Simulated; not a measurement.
**The oxygen atom (triplet): density functionals in def2-TZVPD**

Aim: run the oxygen atom (triplet) with a set of functionals in one basis and compare levels, spin and time.

Computed with an electronic-structure code, Gaussian basis. Level: def2-TZVPD, all electrons in the functionals, frozen cores in the correlation of double hybrids and RPA.

To be run: SPW92, PBE, BLYP, revPBE, r2SCAN, B97M-V, PBE0, B3LYP, r2SCANh, r2SCAN0, BHLYP, CAM-B3LYP, wB97X-V, wB97M-V, HSE06, B2PLYP, PBE-QIDH, RPA-PBE.

## Step 1: The atom

A free atom, in its lowest state of this spin that the program finds.

1 atom, charge 0, spin multiplicity 3.

No dispersion term is added; B97M-V, wB97X-V, wB97M-V hold VV10 nonlocal correlation. B3LYP takes the VWN-RPA correlation. HSE06 is the plane-wave form.

## Step 2: SPW92 (unrestricted)

Input file in.yaml:

```yaml
crystal:
  periodic: [false, false, false]
  atoms:
    - {symbol: O, position_ang: [0.000000, 0.000000, 0.000000]}
basis:
  gaussian: {orbitals: def2-TZVPD}
magnetization: {spin_polarized: true, initial_magnetization: 2}
hamiltonian: {xc: {name: SPW92}}
```

Started as:

```sh
dft run in.yaml --threads 1 --pin off --events-out ev --progress --plain --max-ram 2393MiB
```

Output:

```text
Functional definition: SPW92
  name "SPW92"
  cite "Dirac, Proc. Camb. Phil. Soc. 26, 376 (1930) doi:10.1017/S0305004100016108"
  cite "Slater, Phys. Rev. 81, 385 (1951) doi:10.1103/PhysRev.81.385"
  cite "Perdew & Wang, Phys. Rev. B 45, 13244 (1992) doi:10.1103/PhysRevB.45.13244"
  exchange = slater_x
  correlation = pw_c
184 factors; their error is unknown
mean field evaluation 1: about -2027.6274 eV, gradient 9.5e0 eV
mean field evaluation 2: about -2027.5683 eV, gradient 9.9e0 eV
mean field evaluation 4: about -2027.8965 eV, gradient 2.5e-2 eV
mean field evaluation 8: about -2027.8944 eV, gradient 1.4e-4 eV
mean field evaluation 16: about -2027.8944 eV, gradient 2.6e-5 eV
mean field evaluation 32: about -2027.8944 eV, gradient 1.9e-5 eV
mean field -2027.89437368 eV, -74.5237436766 hartree, gradient 1.9e-5 eV, S^2 2.003954; 2 other end points of the search recorded, 0 dependent functions left out
reference -2027.89440927 eV, -74.5237449846 hartree; 5, 3 occupied and 35, 37 virtual orbitals, 184 factors
Total energy: -2027.89440927 eV, -74.5237449846 hartree
```

Run time: 0.15 s. Hardware: 1 thread of Intel Xeon 6975P-C, shared host.

From the report: ⟨S²⟩ of the determinant 2.004 (pure triplet: 2.00).

## Step 3: PBE (unrestricted)

in.yaml: that of step 2 with these lines changed.

```diff
@@ -7,2 +7,3 @@
 magnetization: {spin_polarized: true, initial_magnetization: 2}
-hamiltonian: {xc: {name: SPW92}}
+hamiltonian: {xc: {name: PBE}}
+output: {orbitals: {seedname: orbitals}}
```

The command is unchanged.

Output:

```text
Functional definition: PBE
  name "PBE"
  cite "Perdew, Burke & Ernzerhof, Phys. Rev. Lett. 77, 3865 (1996) doi:10.1103/PhysRevLett.77.3865"
  parent pbe
  parameter kappa = 0.804
  parameter beta = 0.06672455060314922
  exchange = pbe_x(kappa = kappa, mu = beta*pi^2/3)
  correlation = pbe_c(beta = beta)
184 factors; their error is unknown
mean field evaluation 1: about -2040.8385 eV, gradient 1.0e1 eV
mean field evaluation 2: about -2040.7986 eV, gradient 1.0e1 eV
mean field evaluation 4: about -2041.1469 eV, gradient 2.8e-2 eV
mean field evaluation 8: about -2041.1448 eV, gradient 7.5e-4 eV
mean field evaluation 16: about -2041.1448 eV, gradient 2.7e-5 eV
mean field -2041.14482279 eV, -75.0106886997 hartree, gradient 3.4e-5 eV, S^2 2.003157; 1 other end points of the search recorded, 0 dependent functions left out
reference -2041.14486472 eV, -75.0106902407 hartree; 5, 3 occupied and 35, 37 virtual orbitals, 184 factors
Total energy: -2041.14486472 eV, -75.0106902407 hartree
```

It took 0.21 s on 1 thread of Intel Xeon 6975P-C, shared host.

From the report: ⟨S²⟩ of the determinant 2.003 (pure triplet: 2.00).

## Step 4: BLYP (unrestricted)

in.yaml: that of step 3 with these lines changed.

```diff
@@ -7,3 +7,2 @@
 magnetization: {spin_polarized: true, initial_magnetization: 2}
-hamiltonian: {xc: {name: PBE}}
-output: {orbitals: {seedname: orbitals}}
+hamiltonian: {xc: {name: BLYP}}
```

Launched as before.

Output:

```text
Functional definition: BLYP
  name "BLYP"
  cite "Becke, Phys. Rev. A 38, 3098 (1988) doi:10.1103/PhysRevA.38.3098"
  cite "Lee, Yang & Parr, Phys. Rev. B 37, 785 (1988) doi:10.1103/PhysRevB.37.785"
  parameter beta = 0.0042
  parameter a = 0.04918
  parameter b = 0.132
  parameter c = 0.2533
  parameter d = 0.349
  exchange = b88_x(beta = beta)
  correlation = lyp_c(a = a, b = b, c = c, d = d)
184 factors; their error is unknown
mean field evaluation 1: about -2042.8648 eV, gradient 1.1e1 eV
mean field evaluation 2: about -2042.7543 eV, gradient 1.1e1 eV
mean field evaluation 4: about -2043.2011 eV, gradient 2.8e-2 eV
mean field evaluation 8: about -2043.1990 eV, gradient 8.3e-4 eV
mean field evaluation 16: about -2043.1990 eV, gradient 2.6e-5 eV
mean field evaluation 32: about -2043.1990 eV, gradient 2.6e-5 eV
mean field -2043.19901340 eV, -75.0861788124 hartree, gradient 1.3e-5 eV, S^2 2.003347; 4 other end points of the search recorded, 0 dependent functions left out
reference -2043.19924967 eV, -75.0861874953 hartree; 5, 3 occupied and 35, 37 virtual orbitals, 184 factors
Total energy: -2043.19924967 eV, -75.0861874953 hartree
```

It took 0.39 s on 1 thread of Intel Xeon 6975P-C, shared host.

From the report: ⟨S²⟩ of the determinant 2.003 (pure triplet: 2.00).

## Step 5: revPBE (unrestricted)

in.yaml: that of step 4 with these lines changed.

```diff
@@ -7,2 +7,2 @@
 magnetization: {spin_polarized: true, initial_magnetization: 2}
-hamiltonian: {xc: {name: BLYP}}
+hamiltonian: {xc: {name: revPBE}}
```

Same command.

Output:

```text
Functional definition: revPBE
  name "revPBE"
  cite "Zhang & Yang, Phys. Rev. Lett. 80, 890 (1998) doi:10.1103/PhysRevLett.80.890"
  cite "Perdew, Burke & Ernzerhof, Phys. Rev. Lett. 77, 3865 (1996) doi:10.1103/PhysRevLett.77.3865"
  parameter kappa = 1.245
  parameter beta = 0.06672455060314922
  exchange = pbe_x(kappa = kappa, mu = beta*pi^2/3)
  correlation = pbe_c(beta = beta)
184 factors; their error is unknown
mean field evaluation 1: about -2042.5240 eV, gradient 1.0e1 eV
mean field evaluation 2: about -2042.4974 eV, gradient 9.7e0 eV
mean field evaluation 4: about -2042.8249 eV, gradient 3.0e-2 eV
mean field evaluation 8: about -2042.8228 eV, gradient 8.1e-4 eV
mean field evaluation 16: about -2042.8228 eV, gradient 2.9e-5 eV
mean field -2042.82281260 eV, -75.0723536881 hartree, gradient 3.2e-5 eV, S^2 2.003380; 1 other end points of the search recorded, 0 dependent functions left out
reference -2042.82286556 eV, -75.0723556343 hartree; 5, 3 occupied and 35, 37 virtual orbitals, 184 factors
Total energy: -2042.82286556 eV, -75.0723556343 hartree
```

Run time: 0.21 s. Hardware: 1 thread of Intel Xeon 6975P-C, shared host.

From the report: ⟨S²⟩ of the determinant 2.003 (pure triplet: 2.00).

## Step 6: r2SCAN (unrestricted)

in.yaml: that of step 5 with these lines changed.

```diff
@@ -7,2 +7,2 @@
 magnetization: {spin_polarized: true, initial_magnetization: 2}
-hamiltonian: {xc: {name: revPBE}}
+hamiltonian: {xc: {name: r2SCAN}}
```

Same command.

Output:

```text
Functional definition: r2SCAN
  name "r2SCAN"
  cite "Furness, Kaplan, Ning, Perdew & Sun, J. Phys. Chem. Lett. 11, 8208 (2020) doi:10.1021/acs.jpclett.0c02405"
  cite "Furness, Kaplan, Ning, Perdew & Sun, J. Phys. Chem. Lett. 11, 9248 (2020) doi:10.1021/acs.jpclett.0c03077"
  parent r2scan
  parameter k0 = 0.174
  parameter k1 = 0.065
  parameter a1 = 4.9479
  exchange = r2scan_x(k0 = k0, k1 = k1, a1 = a1)
  correlation = r2scan_c
184 factors; their error is unknown
mean field evaluation 1: about -2042.2133 eV, gradient 9.7e0 eV
mean field evaluation 2: about -2042.3267 eV, gradient 6.6e0 eV
mean field evaluation 4: about -2042.4669 eV, gradient 4.3e-2 eV
mean field evaluation 8: about -2042.4670 eV, gradient 2.5e-3 eV
mean field -2042.46699385 eV, -75.0592775902 hartree, gradient 2.2e-5 eV, S^2 2.005626; 0 other end points of the search recorded, 0 dependent functions left out
reference -2042.46700857 eV, -75.0592781312 hartree; 5, 3 occupied and 35, 37 virtual orbitals, 184 factors
Total energy: -2042.46700857 eV, -75.0592781312 hartree
```

Wall time 0.33 s (1 thread of Intel Xeon 6975P-C, shared host).

From the report: ⟨S²⟩ of the determinant 2.006 (pure triplet: 2.00).

## Step 7: B97M-V (unrestricted)

in.yaml: that of step 6 with these lines changed.

```diff
@@ -7,2 +7,2 @@
 magnetization: {spin_polarized: true, initial_magnetization: 2}
-hamiltonian: {xc: {name: r2SCAN}}
+hamiltonian: {xc: {name: B97M-V}}
```

Same command.

Output, cut to the lines that bear on the results:

```text
Functional definition: B97M-V
  name "B97M-V"
  cite "Mardirossian & Head-Gordon, J. Chem. Phys. 142, 074111 (2015) doi:10.1063/1.4907719"
  cite "Becke, J. Chem. Phys. 107, 8554 (1997) doi:10.1063/1.475007"
  cite "Vydrov & Van Voorhis, J. Chem. Phys. 133, 244103 (2010) doi:10.1063/1.3521275"
  # Of w^i u^j: cxij and so on, Table III.
[...]
  gx(w, u) = cx00 + cx01*u + cx02*u^2 + (cx10 + cx11*u)*w
  gss(w, u) = css00 + css02*u^2 + css10*w + (css32*w^3 + css42*w^4)*u^2
  gos(w, u) = cos00 + cos01*u + cos03*u^3 + cos10*w + cos32*w^3*u^2
[...]
      + integral(e_c_pw_mod_opposite_spin*gos(b97_w_opposite, b97_u_opposite)) + vv10(b, c)
184 factors; their error is unknown
[...]
mean field -2042.83467038 eV, -75.0727894535 hartree, gradient 4.6e-6 eV, S^2 2.006736; 0 other end points of the search recorded, 0 dependent functions left out
reference -2042.83473021 eV, -75.0727916522 hartree; 5, 3 occupied and 35, 37 virtual orbitals, 184 factors
Total energy: -2042.83473021 eV, -75.0727916522 hartree
```

Run time: 0.36 s. Hardware: 1 thread of Intel Xeon 6975P-C, shared host.

From the report: ⟨S²⟩ of the determinant 2.007 (pure triplet: 2.00).

## Step 8: PBE0 (unrestricted)

in.yaml: that of step 7 with these lines changed.

```diff
@@ -7,2 +7,3 @@
 magnetization: {spin_polarized: true, initial_magnetization: 2}
-hamiltonian: {xc: {name: B97M-V}}
+hamiltonian: {xc: {name: PBE0}}
+output: {orbitals: {seedname: orbitals}}
```

Launched as before.

Output:

```text
Functional definition: PBE0
  name "PBE0"
  cite "Adamo & Barone, J. Chem. Phys. 110, 6158 (1999) doi:10.1063/1.478522"
  cite "Perdew, Burke & Ernzerhof, Phys. Rev. Lett. 77, 3865 (1996) doi:10.1103/PhysRevLett.77.3865"
  parent pbe
  parameter a = 0.25
  parameter kappa = 0.804
  parameter beta = 0.06672455060314922
  exchange = (1 - a)*pbe_x(kappa = kappa, mu = beta*pi^2/3) + a*exact_x
  correlation = pbe_c(beta = beta)
184 factors; their error is unknown
mean field evaluation 1: about -2041.2099 eV, gradient 7.7e0 eV
mean field evaluation 2: about -2041.3206 eV, gradient 3.8e0 eV
mean field evaluation 4: about -2041.3684 eV, gradient 5.7e-2 eV
mean field evaluation 8: about -2041.3777 eV, gradient 2.3e-3 eV
mean field -2041.37767981 eV, -75.0192460376 hartree, gradient 2.0e-5 eV, S^2 2.003890; 0 other end points of the search recorded, 0 dependent functions left out
reference -2041.37770811 eV, -75.0192470776 hartree; 5, 3 occupied and 35, 37 virtual orbitals, 184 factors
Total energy: -2041.37770811 eV, -75.0192470776 hartree
```

Run time: 0.15 s. Hardware: 1 thread of Intel Xeon 6975P-C, shared host.

From the report: ⟨S²⟩ of the determinant 2.004 (pure triplet: 2.00).

## Step 9: B3LYP (unrestricted)

in.yaml: that of step 8 with these lines changed.

```diff
@@ -7,3 +7,2 @@
 magnetization: {spin_polarized: true, initial_magnetization: 2}
-hamiltonian: {xc: {name: PBE0}}
-output: {orbitals: {seedname: orbitals}}
+hamiltonian: {xc: {name: B3LYP}}
```

The command is unchanged.

Output:

```text
Functional definition: B3LYP
  name "B3LYP"
  cite "Stephens, Devlin, Chabalowski & Frisch, J. Phys. Chem. 98, 11623 (1994) doi:10.1021/j100096a001"
  cite "Becke, Phys. Rev. A 38, 3098 (1988) doi:10.1103/PhysRevA.38.3098"
  cite "Lee, Yang & Parr, Phys. Rev. B 37, 785 (1988) doi:10.1103/PhysRevB.37.785"
  cite "Vosko, Wilk & Nusair, Can. J. Phys. 58, 1200 (1980) doi:10.1139/p80-159"
  parameter a0 = 0.2
  parameter ax = 0.72
  parameter ac = 0.81
  exchange = (1 - a0 - ax)*slater_x + ax*b88_x + a0*exact_x
  correlation = (1 - ac)*vwn_rpa_c + ac*lyp_c
184 factors; their error is unknown
mean field evaluation 1: about -2043.3023 eV, gradient 8.2e0 eV
mean field evaluation 2: about -2043.3885 eV, gradient 5.4e0 eV
mean field evaluation 4: about -2043.4857 eV, gradient 4.6e-2 eV
mean field evaluation 8: about -2043.4926 eV, gradient 1.5e-3 eV
mean field -2043.49262815 eV, -75.0969689554 hartree, gradient 1.2e-5 eV, S^2 2.003888; 0 other end points of the search recorded, 0 dependent functions left out
reference -2043.49279779 eV, -75.0969751895 hartree; 5, 3 occupied and 35, 37 virtual orbitals, 184 factors
Total energy: -2043.49279779 eV, -75.0969751895 hartree
```

Run time: 0.18 s. Hardware: 1 thread of Intel Xeon 6975P-C, shared host.

From the report: ⟨S²⟩ of the determinant 2.004 (pure triplet: 2.00).

## Step 10: r2SCANh (unrestricted)

in.yaml: that of step 9 with these lines changed.

```diff
@@ -7,2 +7,2 @@
 magnetization: {spin_polarized: true, initial_magnetization: 2}
-hamiltonian: {xc: {name: B3LYP}}
+hamiltonian: {xc: {name: r2SCANh}}
```

The command is unchanged.

Output:

```text
Functional definition: r2SCANh
  name "r2SCANh"
  cite "Bursch, Neugebauer, Ehlert & Grimme, J. Chem. Phys. 156, 134105 (2022) doi:10.1063/5.0086040"
  cite "Furness, Kaplan, Ning, Perdew & Sun, J. Phys. Chem. Lett. 11, 8208 (2020) doi:10.1021/acs.jpclett.0c02405"
  cite "Furness, Kaplan, Ning, Perdew & Sun, J. Phys. Chem. Lett. 11, 9248 (2020) doi:10.1021/acs.jpclett.0c03077"
  parent r2scan
  parameter a = 0.1
  parameter k0 = 0.174
  parameter k1 = 0.065
  parameter a1 = 4.9479
  exchange = (1 - a)*r2scan_x(k0 = k0, k1 = k1, a1 = a1) + a*exact_x
  correlation = r2scan_c
184 factors; their error is unknown
mean field evaluation 1: about -2042.2310 eV, gradient 8.9e0 eV
mean field evaluation 2: about -2042.3617 eV, gradient 4.8e0 eV
mean field evaluation 4: about -2042.4349 eV, gradient 5.5e-2 eV
mean field evaluation 8: about -2042.4394 eV, gradient 2.8e-4 eV
mean field -2042.43936820 eV, -75.0582623663 hartree, gradient 2.5e-5 eV, S^2 2.005735; 0 other end points of the search recorded, 0 dependent functions left out
reference -2042.43938102 eV, -75.0582628372 hartree; 5, 3 occupied and 35, 37 virtual orbitals, 184 factors
Total energy: -2042.43938102 eV, -75.0582628372 hartree
```

Wall time 0.33 s (1 thread of Intel Xeon 6975P-C, shared host).

From the report: ⟨S²⟩ of the determinant 2.006 (pure triplet: 2.00).

## Step 11: r2SCAN0 (unrestricted)

in.yaml: that of step 10 with these lines changed.

```diff
@@ -7,2 +7,2 @@
 magnetization: {spin_polarized: true, initial_magnetization: 2}
-hamiltonian: {xc: {name: r2SCANh}}
+hamiltonian: {xc: {name: r2SCAN0}}
```

Same command.

Output:

```text
Functional definition: r2SCAN0
  name "r2SCAN0"
  cite "Bursch, Neugebauer, Ehlert & Grimme, J. Chem. Phys. 156, 134105 (2022) doi:10.1063/5.0086040"
  cite "Furness, Kaplan, Ning, Perdew & Sun, J. Phys. Chem. Lett. 11, 8208 (2020) doi:10.1021/acs.jpclett.0c02405"
  cite "Furness, Kaplan, Ning, Perdew & Sun, J. Phys. Chem. Lett. 11, 9248 (2020) doi:10.1021/acs.jpclett.0c03077"
  parent r2scan
  parameter a = 0.25
  parameter k0 = 0.174
  parameter k1 = 0.065
  parameter a1 = 4.9479
  exchange = (1 - a)*r2scan_x(k0 = k0, k1 = k1, a1 = a1) + a*exact_x
  correlation = r2scan_c
184 factors; their error is unknown
mean field evaluation 1: about -2042.2313 eV, gradient 8.0e0 eV
mean field evaluation 2: about -2042.3643 eV, gradient 2.7e0 eV
mean field evaluation 4: about -2042.3900 eV, gradient 8.0e-2 eV
mean field evaluation 8: about -2042.4010 eV, gradient 4.2e-4 eV
mean field -2042.40098510 eV, -75.0568518133 hartree, gradient 3.9e-5 eV, S^2 2.005902; 0 other end points of the search recorded, 0 dependent functions left out
reference -2042.40099527 eV, -75.0568521871 hartree; 5, 3 occupied and 35, 37 virtual orbitals, 184 factors
Total energy: -2042.40099527 eV, -75.0568521871 hartree
```

Wall time 0.33 s (1 thread of Intel Xeon 6975P-C, shared host).

From the report: ⟨S²⟩ of the determinant 2.006 (pure triplet: 2.00).

## Step 12: BHLYP (unrestricted)

in.yaml: that of step 11 with these lines changed.

```diff
@@ -7,2 +7,2 @@
 magnetization: {spin_polarized: true, initial_magnetization: 2}
-hamiltonian: {xc: {name: r2SCAN0}}
+hamiltonian: {xc: {name: BHLYP}}
```

Launched as before.

Output:

```text
Functional definition: BHLYP
  name "BHLYP"
  cite "Becke, J. Chem. Phys. 98, 1372 (1993) doi:10.1063/1.464304"
  cite "Becke, Phys. Rev. A 38, 3098 (1988) doi:10.1103/PhysRevA.38.3098"
  cite "Lee, Yang & Parr, Phys. Rev. B 37, 785 (1988) doi:10.1103/PhysRevB.37.785"
  parameter a = 0.5
  exchange = (1 - a)*b88_x + a*exact_x
  correlation = lyp_c
207 factors; their error is unknown
mean field evaluation 1: about -2042.8202 eV, gradient 6.5e0 eV
mean field evaluation 2: about -2042.9338 eV, gradient 1.3e0 eV
mean field evaluation 4: about -2042.9438 eV, gradient 1.3e-1 eV
mean field evaluation 8: about -2042.9647 eV, gradient 1.7e-3 eV
mean field -2042.96473711 eV, -75.0775693175 hartree, gradient 7.7e-6 eV, S^2 2.004892; 0 other end points of the search recorded, 0 dependent functions left out
reference -2042.96484375 eV, -75.0775732367 hartree; 5, 3 occupied and 35, 37 virtual orbitals, 207 factors
Total energy: -2042.96484375 eV, -75.0775732367 hartree
```

It took 0.18 s on 1 thread of Intel Xeon 6975P-C, shared host.

From the report: ⟨S²⟩ of the determinant 2.005 (pure triplet: 2.00).

## Step 13: CAM-B3LYP (unrestricted)

in.yaml: that of step 12 with these lines changed.

```diff
@@ -7,2 +7,2 @@
 magnetization: {spin_polarized: true, initial_magnetization: 2}
-hamiltonian: {xc: {name: BHLYP}}
+hamiltonian: {xc: {name: CAM-B3LYP}}
```

Same command.

Output, cut to the lines that bear on the results:

```text
Functional definition: CAM-B3LYP
  name "CAM-B3LYP"
  cite "Yanai, Tew & Handy, Chem. Phys. Lett. 393, 51 (2004) doi:10.1016/j.cplett.2004.06.011"
  cite "Iikura, Tsuneda, Yanai & Hirao, J. Chem. Phys. 115, 3540 (2001) doi:10.1063/1.1383587"
  cite "Becke, Phys. Rev. A 38, 3098 (1988) doi:10.1103/PhysRevA.38.3098"
  cite "Lee, Yang & Parr, Phys. Rev. B 37, 785 (1988) doi:10.1103/PhysRevB.37.785"
  cite "Vosko, Wilk & Nusair, Can. J. Phys. 58, 1200 (1980) doi:10.1139/p80-159"
[...]
  # Exact exchange under (alpha + beta erf(omega r))/r, Becke's under what is left of 1/r.
[...]
184 factors; their error is unknown
52 factors; integrals over basis functions are off by at most 1.8e-4 eV
[...]
mean field -2042.86664901 eV, -75.0739646464 hartree, gradient 2.5e-5 eV, S^2 2.003901; 0 other end points of the search recorded, 0 dependent functions left out
reference -2042.86673125 eV, -75.0739676685 hartree; 5, 3 occupied and 35, 37 virtual orbitals, 184 factors
Total energy: -2042.86673125 eV, -75.0739676685 hartree
```

Wall time 0.18 s (1 thread of Intel Xeon 6975P-C, shared host).

From the report: ⟨S²⟩ of the determinant 2.004 (pure triplet: 2.00).

## Step 14: wB97X-V (unrestricted)

in.yaml: that of step 13 with these lines changed.

```diff
@@ -7,2 +7,2 @@
 magnetization: {spin_polarized: true, initial_magnetization: 2}
-hamiltonian: {xc: {name: CAM-B3LYP}}
+hamiltonian: {xc: {name: wB97X-V}}
```

Same command.

Output, cut to the lines that bear on the results:

```text
Functional definition: wB97X-V
  name "wB97X-V"
  cite "Mardirossian & Head-Gordon, Phys. Chem. Chem. Phys. 16, 9904 (2014) doi:10.1039/C3CP54374A"
  cite "Becke, J. Chem. Phys. 107, 8554 (1997) doi:10.1063/1.475007"
  cite "Vydrov & Van Voorhis, J. Chem. Phys. 133, 244103 (2010) doi:10.1063/1.3521275"
[...]
      + integral(e_c_pw_opposite_spin*poly(b97_u_opposite, cos0, cos1)) + vv10(b, c)
184 factors; their error is unknown
52 factors; integrals over basis functions are off by at most 1.0e-4 eV
[...]
mean field -2042.73725356 eV, -75.0692094514 hartree, gradient 8.0e-6 eV, S^2 2.004038; 0 other end points of the search recorded, 0 dependent functions left out
reference -2042.73725253 eV, -75.0692094133 hartree; 5, 3 occupied and 35, 37 virtual orbitals, 184 factors
Total energy: -2042.73725253 eV, -75.0692094133 hartree
```

Run time: 0.36 s. Hardware: 1 thread of Intel Xeon 6975P-C, shared host.

From the report: ⟨S²⟩ of the determinant 2.004 (pure triplet: 2.00).

## Step 15: wB97M-V (unrestricted)

in.yaml: that of step 14 with these lines changed.

```diff
@@ -7,2 +7,3 @@
 magnetization: {spin_polarized: true, initial_magnetization: 2}
-hamiltonian: {xc: {name: wB97X-V}}
+hamiltonian: {xc: {name: wB97M-V}}
+output: {orbitals: {seedname: orbitals}}
```

The command is unchanged.

Output, cut to the lines that bear on the results:

```text
Functional definition: wB97M-V
  name "wB97M-V"
  cite "Mardirossian & Head-Gordon, J. Chem. Phys. 144, 214110 (2016) doi:10.1063/1.4952647"
  cite "Becke, J. Chem. Phys. 107, 8554 (1997) doi:10.1063/1.475007"
  cite "Vydrov & Van Voorhis, J. Chem. Phys. 133, 244103 (2010) doi:10.1063/1.3521275"
  # Of w^i u^j: cxij and so on, Table III.
[...]
  gx(w, u) = 1 - cx + cx01*u + cx10*w
  gss(w, u) = css00 + css04*u^4 + css10*w + css20*w^2 + css43*w^4*u^3
  gos(w, u) = cos00 + cos10*w + (cos20 + cos21*u)*w^2 + (cos60 + cos61*u)*w^6
[...]
      + integral(e_c_pw_mod_opposite_spin*gos(b97_w_opposite, b97_u_opposite)) + vv10(b, c)
184 factors; their error is unknown
52 factors; integrals over basis functions are off by at most 1.0e-4 eV
[...]
mean field -2042.97815868 eV, -75.0780625513 hartree, gradient 8.9e-6 eV, S^2 2.004413; 0 other end points of the search recorded, 0 dependent functions left out
reference -2042.97820545 eV, -75.0780642701 hartree; 5, 3 occupied and 35, 37 virtual orbitals, 184 factors
Total energy: -2042.97820545 eV, -75.0780642701 hartree
```

Wall time 0.39 s (1 thread of Intel Xeon 6975P-C, shared host).

From the report: ⟨S²⟩ of the determinant 2.004 (pure triplet: 2.00).

(Part 1 of 2 ends here.)
